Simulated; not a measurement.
According to r²SCAN (plane waves, PAW), Rb in the bcc (W type) structure (Im-3m) relaxes to a = 5.747 Å.

Electronic character: metallic (no gap).

Measured, for comparison: a (Å) 5.576 [static lattice; 0 K; as given in Gábor I. Csonka, John P. Perdew, Adrienn Ruzsinszky et al., Physical Review B (2009), arXiv:0903.4037] against 5.747. The calculation is for a static lattice.

The r²SCAN relaxation kept the symmetry of its start. Scalar-relativistic: spin–orbit coupling is off unless named, which matters more the heavier the elements.

Potentials: the later of the program's two PAW sets.
